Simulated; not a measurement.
According to PBE (plane waves, PAW), Ga$_{2}$O$_{3}$ in the monoclinic phase (C2/m; Pearson symbol mS20) relaxes to a = 12.455 Å, b = 3.083 Å, c = 5.877 Å, β = 103.7°. Ga on 4i has 6 nearest neighbours from 1.97 Å (octahedral); Ga on 4i has 4 nearest neighbours from 1.86 Å (tetrahedral); O on 4i has 3 nearest neighbours from 1.86 Å (trigonal planar). Against the elements it lies at -1.81 eV/atom, with no fitted shifts.

The Kohn–Sham gap is 2.01 eV (smallest direct gap 2.04 eV). Gap from PBE with spin–orbit coupling: 2.01 eV. Electrons at the band edge weigh 0.22, 0.22, 0.23 mₑ (principal values). The hole mass is 3.4, 4.0, 4.7 mₑ (principal values).

The bulk modulus is 153 GPa.

Measured, for comparison: gap (eV) 4.85 [ARPES, indirect, as cited; room temperature; as given in Kelsey A. Mengle, Guangsha Shi, Dylan Bayerl et al., Applied Physics Letters (2016), arXiv:1902.02681] against 2.01 (2.01 with spin–orbit coupling). The calculation is for a static lattice.

The PBE relaxation kept the symmetry of its start. The references are the lowest solids computed at this level, not always the standard phases (solids in place of the gases). Spin–orbit coupling is left out wherever it is not named.

Potentials: the earlier of the program's two PAW sets.
